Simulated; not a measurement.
AlP (zinc blende, space group No. 216), PBE (plane waves, PAW), all energies at zero smearing, with the estimated change up to a 700 eV cutoff added, with one set of potentials and settings (totals compare only within such a set). Cell of 2 atoms (1 P, 1 Al): -1294.445 eV.

| element | reference phase | E (eV/atom) |
|---|---|---|
| P | Cmce, 4 atoms in the cell | -755.6743 |
| Al | Fm-3m, 1 atoms in the cell | -537.5049 |

Formation energy per atom, worked out: (-1294.445 − 1×(-755.6743) − 1×(-537.5049))/2 = -0.633 eV/atom (-61 kJ per mol of atoms), at 0 K, without zero-point energy or fitted corrections.

Measured, for comparison: ΔH_f (eV/atom) -0.85 [room temperature; 298 K; as given in Amanda Wang, Ryan Kingsbury, Matthew McDermott et al., Scientific Reports (2021), doi:10.1038/s41598-021-94550-5] against -0.63. The calculation is for a static lattice.

Space group F-43m (zinc blende). Symmetry was held in the PBE relaxation; phonons on a q-mesh show no instability. The references are the lowest solids computed at this level, not always the standard phases.

Potentials: the later of the program's two PAW sets.
